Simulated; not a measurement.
**CHCl₃: single points with varied inputs**

How do the results and run time of CHCl₃ respond when the settings are drawn wide?

The runs use an electronic-structure code, Gaussian basis; the settings change from run to run.

## (1) The molecule

The structure was relaxed beforehand with PBE0-D4 in a triple-zeta def2 set.

5 atoms, charge 0, spin multiplicity 1.

Atoms are counted from 1 here; the program's logs count them from 0.

Bond lengths: C1–H2 1.085 Å, C1–Cl3 1.759 Å, C1–Cl4 1.759 Å, C1–Cl5 1.759 Å. Angles: H2–C1–Cl3 107.7°, H2–C1–Cl4 107.7°, H2–C1–Cl5 107.7°, Cl3–C1–Cl4 111.2°, Cl3–C1–Cl5 111.2°, Cl4–C1–Cl5 111.2°.

## (2) r2SCANh/def2-mTZVP

This run has the search for lower states set to full.

in.yaml

```yaml
crystal:
  periodic: [false, false, false]
  atoms:
    - {symbol: C, position_ang: [-0.000000, 0.000003, 0.452430]}
    - {symbol: H, position_ang: [0.000000, 0.000002, 1.536989]}
    - {symbol: Cl, position_ang: [0.000000, 1.675496, -0.083336]}
    - {symbol: Cl, position_ang: [1.451012, -0.837751, -0.083339]}
    - {symbol: Cl, position_ang: [-1.451012, -0.837751, -0.083339]}
basis:
  gaussian: {orbitals: def2-mTZVP}
hamiltonian: {xc: {name: r2SCANh}}
scf: {lower_state_search: full}
output: {forces: true}
```

The run is started by

```sh
$ dft run in.yaml --threads 2 --pin off --events-out ev --progress --plain --max-ram 32768MiB --backend cpu
```

The program printed:

```text
Functional definition: r2SCANh
  name "r2SCANh"
  cite "Bursch, Neugebauer, Ehlert & Grimme, J. Chem. Phys. 156, 134105 (2022) doi:10.1063/5.0086040"
  cite "Furness, Kaplan, Ning, Perdew & Sun, J. Phys. Chem. Lett. 11, 8208 (2020) doi:10.1021/acs.jpclett.0c02405"
  cite "Furness, Kaplan, Ning, Perdew & Sun, J. Phys. Chem. Lett. 11, 9248 (2020) doi:10.1021/acs.jpclett.0c03077"
  parent r2scan
  parameter a = 0.1
  parameter k0 = 0.174
  parameter k1 = 0.065
  parameter a1 = 4.9479
  exchange = (1 - a)*r2scan_x(k0 = k0, k1 = k1, a1 = a1) + a*exact_x
  correlation = r2scan_c
765 factors; integrals over basis functions are off by at most 1.2e-3 eV
mean field evaluation 1: about -38617.9068 eV, gradient 1.6e1 eV
mean field evaluation 2: about -38617.9698 eV, gradient 1.6e1 eV
mean field evaluation 4: about -38618.5351 eV, gradient 4.4e0 eV
mean field evaluation 8: about -38618.5755 eV, gradient 1.1e-2 eV
mean field evaluation 16: about -38618.5755 eV, gradient 1.9e-5 eV
mean field -38618.57553778 eV, -1419.2064744029 hartree, gradient 1.9e-5 eV, S^2 0.000000; 0 other end points of the search recorded, 0 dependent functions left out
the calculation of the forces begins
reference -38618.57554506 eV, -1419.2064746702 hartree; 29, 29 occupied and 59, 59 virtual orbitals, 765 factors
Total energy: -38618.57554506 eV, -1419.2064746702 hartree
Atom 0 at    -0.000000     0.000003     0.452430 Å, force     0.000000     0.000385     0.584430 eV/Å
Atom 1 at     0.000000     0.000002     1.536989 Å, force     0.000000    -0.000022    -0.093039 eV/Å
Atom 2 at     0.000000     1.675496    -0.083336 Å, force    -0.000000     0.573468    -0.163729 eV/Å
Atom 3 at     1.451012    -0.837751    -0.083339 Å, force     0.496720    -0.286916    -0.163831 eV/Å
Atom 4 at    -1.451012    -0.837751    -0.083339 Å, force    -0.496720    -0.286916    -0.163831 eV/Å
Dipole moment:     0.000000     0.000004     0.249875 e Å
```

Run time: 2.1 s. Hardware: 2 threads of AMD EPYC 7R13, shared host.

Largest force 0.597 eV/Å, dipole 1.20 D.

## (3) CAM-B3LYP/6-31G

This run has charge -1, multiplicity 2, atoms shaken by 0.08 Å, a grid of angular degree 23, a point charge of -1.00 e beside it, D3(BJ) with three-body dispersion.

in.yaml

```yaml
crystal:
  periodic: [false, false, false]
  atoms:
    - {symbol: C, position_ang: [-0.081869, -0.042775, 0.522736]}
    - {symbol: H, position_ang: [0.106114, 0.076547, 1.647969]}
    - {symbol: Cl, position_ang: [-0.082395, 1.621778, -0.124724]}
    - {symbol: Cl, position_ang: [1.389735, -0.750583, -0.010035]}
    - {symbol: Cl, position_ang: [-1.526597, -0.798284, -0.113794]}
basis:
  gaussian: {orbitals: 6-31G, final_grid: {core_spheres: 8, valence_spheres: 7, degree: 23}, point_charges: [{charge: -1.00, position_ang: [5.376, -0.650, 0.493]}]}
total_charge: -1
magnetization: {spin_polarized: true, initial_magnetization: 1}
hamiltonian: {xc: {name: CAM-B3LYP}, dispersion: d3bjatm}
output: {forces: true}
```

Same command.

The program printed:

```text
Functional definition: CAM-B3LYP
  name "CAM-B3LYP"
  cite "Yanai, Tew & Handy, Chem. Phys. Lett. 393, 51 (2004) doi:10.1016/j.cplett.2004.06.011"
  cite "Iikura, Tsuneda, Yanai & Hirao, J. Chem. Phys. 115, 3540 (2001) doi:10.1063/1.1383587"
  cite "Becke, Phys. Rev. A 38, 3098 (1988) doi:10.1103/PhysRevA.38.3098"
  cite "Lee, Yang & Parr, Phys. Rev. B 37, 785 (1988) doi:10.1103/PhysRevB.37.785"
  cite "Vosko, Wilk & Nusair, Can. J. Phys. 58, 1200 (1980) doi:10.1139/p80-159"
  parameter alpha = 0.19
  parameter beta = 0.46
  parameter omega = 0.33/bohr
  parameter ac = 0.81
  # Exact exchange under (alpha + beta erf(omega r))/r, Becke's under what is left of 1/r.
  exchange = (1 - alpha - beta)*b88_x + beta*b88_x_sr(omega) + alpha*exact_x + beta*exact_x_lr(omega)
  correlation = (1 - ac)*vwn5_c + ac*lyp_c
584 factors; integrals over basis functions are off by at most 1.7e-4 eV
198 factors; integrals over basis functions are off by at most 2.2e-6 eV
mean field evaluation 1: about -38611.5632 eV, gradient 1.4e1 eV
mean field evaluation 2: about -38611.6323 eV, gradient 1.7e1 eV
mean field evaluation 4: about -38612.9696 eV, gradient 6.4e-1 eV
mean field evaluation 8: about -38613.0878 eV, gradient 5.3e-2 eV
mean field evaluation 16: about -38613.0882 eV, gradient 3.3e-3 eV
mean field -38613.08817221 eV, -1419.0048174376 hartree, gradient 4.7e-5 eV, S^2 0.752023; 2 other end points of the search recorded, 0 dependent functions left out
the calculation of the forces begins
reference -38613.08829945 eV, -1419.0048221134 hartree; 30, 29 occupied and 20, 21 virtual orbitals, 584 factors
Total energy: -38613.21423205 eV, -1419.0094500511 hartree
Atom 0 at    -0.081869    -0.042775     0.522736 Å, force     3.117659     1.398751     5.277002 eV/Å
Atom 1 at     0.106114     0.076547     1.647969 Å, force    -1.089288    -0.427739    -0.595391 eV/Å
Atom 2 at    -0.082395     1.621778    -0.124724 Å, force    -0.031394     6.349032    -1.519134 eV/Å
Atom 3 at     1.389735    -0.750583    -0.010035 Å, force     4.343022    -2.920356    -1.383435 eV/Å
Atom 4 at    -1.526597    -0.798284    -0.113794 Å, force    -6.757267    -4.344716    -1.829217 eV/Å
Dipole moment:     0.490196    -0.159290     0.291949 e Å
```

Run time: 1.6 s. Hardware: 2 threads of AMD EPYC 7R13, shared host.

Largest force 8.239 eV/Å, ⟨S²⟩ 0.752.

## (4) B2PLYP/def2-TZVPP

Options: unrestricted orbitals.

in.yaml

```yaml
crystal:
  periodic: [false, false, false]
  atoms:
    - {symbol: C, position_ang: [-0.000000, 0.000003, 0.452430]}
    - {symbol: H, position_ang: [0.000000, 0.000002, 1.536989]}
    - {symbol: Cl, position_ang: [0.000000, 1.675496, -0.083336]}
    - {symbol: Cl, position_ang: [1.451012, -0.837751, -0.083339]}
    - {symbol: Cl, position_ang: [-1.451012, -0.837751, -0.083339]}
basis:
  gaussian: {orbitals: def2-TZVPP}
magnetization: {spin_polarized: true, initial_magnetization: 0}
hamiltonian: {xc: {name: B2PLYP}}
output: {forces: true}
```

Launched as before.

The program printed:

```text
Functional definition: B2PLYP
  name "B2PLYP"
  cite "Grimme, J. Chem. Phys. 124, 034108 (2006) doi:10.1063/1.2148954"
  cite "Becke, Phys. Rev. A 38, 3098 (1988) doi:10.1103/PhysRevA.38.3098"
  cite "Lee, Yang & Parr, Phys. Rev. B 37, 785 (1988) doi:10.1103/PhysRevB.37.785"
  parameter a = 0.53
  parameter c = 0.27
  exchange = (1 - a)*b88_x + a*exact_x
  correlation = (1 - c)*lyp_c + c*(mp2_os + mp2_ss)
1022 factors; integrals over basis functions are off by at most 1.2e-3 eV
mean field evaluation 1: about -38603.7659 eV, gradient 8.5e0 eV
mean field evaluation 2: about -38603.9139 eV, gradient 8.6e0 eV
mean field evaluation 4: about -38604.3001 eV, gradient 2.3e0 eV
mean field evaluation 8: about -38604.3255 eV, gradient 1.8e-2 eV
mean field evaluation 16: about -38604.3255 eV, gradient 1.4e-5 eV
mean field -38604.32554059 eV, -1418.6827966650 hartree, gradient 3.6e-6 eV, S^2 0.000000; 0 other end points of the search recorded, 0 dependent functions left out
16 core orbitals not correlated: weight in the atoms' cores, before any rotation towards them, 1.000 or more for the frozen orbitals, at most 0.000 for the correlated occupied ones
reference -38604.32569337 eV, -1418.6828022795 hartree; 13, 13 occupied and 142, 142 virtual orbitals, 1022 factors
second order -24.56951453 eV of doubles, -0.00000000 eV of singles
the calculation of the forces begins
Total energy: -38610.95946229 eV, -1418.9265887909 hartree
Atom 0 at    -0.000000     0.000003     0.452430 Å, force     0.000000    -0.000032     0.382605 eV/Å
Atom 1 at     0.000000     0.000002     1.536989 Å, force    -0.000000     0.000015    -0.151067 eV/Å
Atom 2 at     0.000000     1.675496    -0.083336 Å, force     0.000000     0.273814    -0.077177 eV/Å
Atom 3 at     1.451012    -0.837751    -0.083339 Å, force     0.237214    -0.136898    -0.077181 eV/Å
Atom 4 at    -1.451012    -0.837751    -0.083339 Å, force    -0.237214    -0.136898    -0.077181 eV/Å
Dipole moment:     0.000000     0.000001     0.222795 e Å
```

It took 12 s on 2 threads of AMD EPYC 7R13, shared host; peak memory 0.91 GiB.

Largest force 0.383 eV/Å, dipole 1.07 D, ⟨S²⟩ 0.000.

## (5) PBEsol/x2c-TZVPPall

This run has the search for lower states set to light.

in.yaml: that of step 4 with these lines changed.

```diff
@@ -9,5 +9,4 @@
 basis:
-  gaussian: {orbitals: def2-TZVPP}
-magnetization: {spin_polarized: true, initial_magnetization: 0}
-hamiltonian: {xc: {name: B2PLYP}}
-output: {forces: true}
+  gaussian: {orbitals: x2c-TZVPPall}
+hamiltonian: {xc: {name: PBEsol}}
+scf: {lower_state_search: light}
```

The command is unchanged.

The program printed:

```text
Functional definition: PBEsol
  name "PBEsol"
  cite "Perdew et al., Phys. Rev. Lett. 100, 136406 (2008) doi:10.1103/PhysRevLett.100.136406"
  cite "Perdew, Burke & Ernzerhof, Phys. Rev. Lett. 77, 3865 (1996) doi:10.1103/PhysRevLett.77.3865"
  parent pbesol
  exchange = pbesol_x
  correlation = pbesol_c
1130 factors; their error is unknown
mean field evaluation 1: about -38659.4830 eV, gradient 3.2e1 eV
mean field evaluation 2: about -38652.1464 eV, gradient 6.3e1 eV
mean field evaluation 4: about -38661.7790 eV, gradient 1.4e0 eV
mean field evaluation 8: about -38661.7808 eV, gradient 2.4e-2 eV
mean field evaluation 16: about -38661.7635 eV, gradient 4.8e-5 eV
mean field -38661.76350478 eV, -1420.7936029161 hartree, gradient 4.8e-5 eV, S^2 0.000000; 0 other end points of the search recorded, 0 dependent functions left out
reference -38661.76353190 eV, -1420.7936039130 hartree; 29, 29 occupied and 142, 142 virtual orbitals, 1130 factors
Total energy: -38661.76353190 eV, -1420.7936039130 hartree
Relativity: scalar
```

It took 1.4 s on 2 threads of AMD EPYC 7R13, shared host.

## (6) r2SCAN50/pcseg-2

This run has finite nuclei, D4 dispersion.

in.yaml: that of step 5 with these lines changed.

```diff
@@ -9,4 +9,3 @@
 basis:
-  gaussian: {orbitals: x2c-TZVPPall}
-hamiltonian: {xc: {name: PBEsol}}
-scf: {lower_state_search: light}
+  gaussian: {orbitals: pcseg-2, nuclear_model: gaussian}
+hamiltonian: {xc: {name: r2SCAN50}, dispersion: d4}
```

Same command.

The program printed:

```text
Functional definition: r2SCAN50
  name "r2SCAN50"
  cite "Bursch, Neugebauer, Ehlert & Grimme, J. Chem. Phys. 156, 134105 (2022) doi:10.1063/5.0086040"
  cite "Furness, Kaplan, Ning, Perdew & Sun, J. Phys. Chem. Lett. 11, 8208 (2020) doi:10.1021/acs.jpclett.0c02405"
  cite "Furness, Kaplan, Ning, Perdew & Sun, J. Phys. Chem. Lett. 11, 9248 (2020) doi:10.1021/acs.jpclett.0c03077"
  parent r2scan
  parameter a = 0.5
  parameter k0 = 0.174
  parameter k1 = 0.065
  parameter a1 = 4.9479
  exchange = (1 - a)*r2scan_x(k0 = k0, k1 = k1, a1 = a1) + a*exact_x
  correlation = r2scan_c
1186 factors; their error is unknown
mean field evaluation 1: about -38618.1490 eV, gradient 1.0e1 eV
mean field evaluation 2: about -38618.4173 eV, gradient 4.8e0 eV
mean field evaluation 4: about -38618.4627 eV, gradient 7.9e-1 eV
mean field evaluation 8: about -38618.8988 eV, gradient 1.4e-2 eV
mean field evaluation 16: about -38618.8988 eV, gradient 1.8e-5 eV
mean field -38618.89877531 eV, -1419.2183531630 hartree, gradient 1.8e-5 eV, S^2 0.000000; 0 other end points of the search recorded, 0 dependent functions left out
reference -38618.89878062 eV, -1419.2183533581 hartree; 29, 29 occupied and 117, 117 virtual orbitals, 1186 factors
Total energy: -38618.94399443 eV, -1419.2200149351 hartree
```

Run time: 2.7 s. Hardware: 2 threads of AMD EPYC 7R13, shared host.

[end of part 1 of 2]
